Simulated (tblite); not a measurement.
**C2H6O2S (dimethyl sulfone) at GFN2-xTB**

We compute energy and forces of C2H6O2S (dimethyl sulfone). 

The calculation is run with tblite 0.8.0.

14 further runs of the same task are left out: 14 set aside as unsound or not needed.

## (1) Starting point

C2H6O2S has 11 atoms, charge 0, and is taken as a singlet. SMILES: `CS(C)(=O)=O`. The coordinates come from a GFN2-xTB relaxation.

Bond lengths: C1–S2 1.815 Å, S2–C3 1.815 Å, S2–O4 1.436 Å, S2–O5 1.436 Å, C1–H6 1.082 Å, C1–H7 1.082 Å, C1–H8 1.083 Å, C3–H9 1.082 Å, C3–H10 1.083 Å, C3–H11 1.082 Å. Some angles: C1–S2–C3 103.3°, C1–S2–O4 108.7°, C1–S2–O5 108.5°, C3–S2–O4 108.6°, C3–S2–O5 108.6°, O4–S2–O5 118.1°, S2–C1–H6 108.3°, S2–C1–H7 108.5°, S2–C1–H8 107.6°, S2–C3–H9 108.4°.

## (2) Energy and forces at GFN2-xTB

script.py reads:

```python
"""GFN2-xTB energy and gradient"""
import json
import numpy as np
from tblite.interface import Calculator

symbols = ["C", "S", "C", "O", "O", "H", "H", "H", "H", "H", "H"]
numbers = np.array([6, 16, 6, 8, 8, 1, 1, 1, 1, 1, 1])
positions = np.array([  # bohr
    [-2.694523, 0.417535, 0.437831],
    [0.255680, 0.739223, -1.282066],
    [2.481343, -1.035948, 0.631584],
    [0.001568, -0.497092, -3.683511],
    [0.985322, 3.351996, -1.261619],
    [-2.445929, 1.226149, 2.299003],
    [-3.175798, -1.566866, 0.532752],
    [-4.128428, 1.447870, -0.597191],
    [2.583293, -0.164142, 2.478470],
    [4.302717, -0.946809, -0.297348],
    [1.834735, -2.971897, 0.742095],
])

calc = Calculator("GFN2-xTB", numbers, positions, charge=0, uhf=0)
calc.set("verbosity", 0)
calc.set("accuracy", 0.1)
res = calc.singlepoint()

print(f"Energy: {res.get('energy') * 27.211386:.8f} eV")
eps = np.atleast_2d(res.get("orbital-energies")) * 27.211386
occ = np.atleast_2d(res.get("orbital-occupations"))
filled = occ.sum(axis=0) if eps.shape[0] == 1 else occ[0]
homo = np.nonzero(filled > 0.5)[0].max()
print(f"HOMO {eps[0, homo]:.4f} eV")
if homo + 1 < eps.shape[1]:
    print(f"LUMO {eps[0, homo + 1]:.4f} eV, gap {eps[0, homo + 1] - eps[0, homo]:.4f} eV")
mu = res.get("dipole") * 2.541746
print(f"Dipole moment: {np.linalg.norm(mu):.4f} D, components " + " ".join(f"{c:.4f}" for c in mu))
q = res.get("charges")
g = res.get("gradient")
print("atom     charge      dE/dx        dE/dy        dE/dz   (Eh/bohr)")
for i, s in enumerate(symbols):
    print(f"{s:<2}{i + 1:<3} {q[i]:9.4f} {g[i, 0]:12.7f} {g[i, 1]:12.7f} {g[i, 2]:12.7f}")
print(f"gradient norm {np.linalg.norm(g):.6f} Eh/bohr")
out = {k: np.asarray(res.get(k)).tolist() for k in ("energy", "gradient", "charges", "dipole", "orbital-energies", "orbital-occupations")}
out.update(symbols=symbols, positions=(positions * 0.529177210903).tolist())
json.dump(out, open("results.json", "w"))
```

Run with:

```
$ python script.py
```

**Question.** What will come out? Wanted: total energy; dipole moment; HOMO energy; LUMO energy; HOMO–LUMO gap; largest force on an atom.

Computed results:

At GFN2-xTB:

| quantity | value |
| --- | --- |
| total energy | -18.68703 Eh |
| dipole moment | 5.30 D |
| HOMO energy | -11.51 eV |
| LUMO energy | -3.55 eV |
| HOMO–LUMO gap | 7.96 eV |
| largest force on an atom | 0.017 eV/Å |

**Reading.** Mulliken charges run from -0.54 on O5 to +0.97 on S2. The measured dipole moment is 4.49 D (NIST CCCBDB); the computed value is 0.81 D (18 %) too high.

**Sources of the measured values.**

NIST CCCBDB quotes, for the gas: dipole moment 4.49 D.

The tblite run behind this (11 atoms in its input) took 0.32 s of wall time on one thread of Intel Xeon at 2.5 GHz (Skylake/Cascade Lake). The host was shared, so the time is rough.
